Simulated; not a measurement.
With plane-wave PAW PBEsol, TiAl in the L1₀ or tetragonal B2 structure (P4/mmm) relaxes to a = 2.795 Å, c = 4.039 Å. Al has 12 nearest neighbours from 2.79 Å (cuboctahedral); Ti has 12 nearest neighbours from 2.79 Å (cuboctahedral). Its formation energy from the elements is -0.40 eV/atom, with no fitted shifts.

Electronic character: metallic (no gap).

The bulk modulus is 120 GPa. The relaxed-ion elastic constants in GPa are C11 = 206, C12 = 63.2, C13 = 92.2, C33 = 176, C44 = 120, C66 = 39.4. The elastic constants imply a Debye temperature near 558 K.

Measured, for comparison: c (Å) 4.077 [temperature not stated; as given in Rajendra R. Zope, Y. Mishin, Physical review. B, Condensed matter (2003), arXiv:cond-mat/0306298] against 4.039; ΔH_f (eV/atom) -0.38 [temperature not stated; as given in Rajendra R. Zope, Y. Mishin, Physical review. B, Condensed matter (2003), arXiv:cond-mat/0306298] against -0.40. The calculation is for a static lattice.

The PBEsol relaxation kept the symmetry of its start. No spin polarisation was allowed. As this level gives no gap, shear constants depend on the k-mesh and smearing (Fermi–Dirac, 0.1 eV here). Axis ratios of metals converge slowly with the k-mesh, so a and c are less sure than the volume. The references are the lowest solids computed at this level, not always the standard phases.

Potentials: the later of the program's two PAW sets.
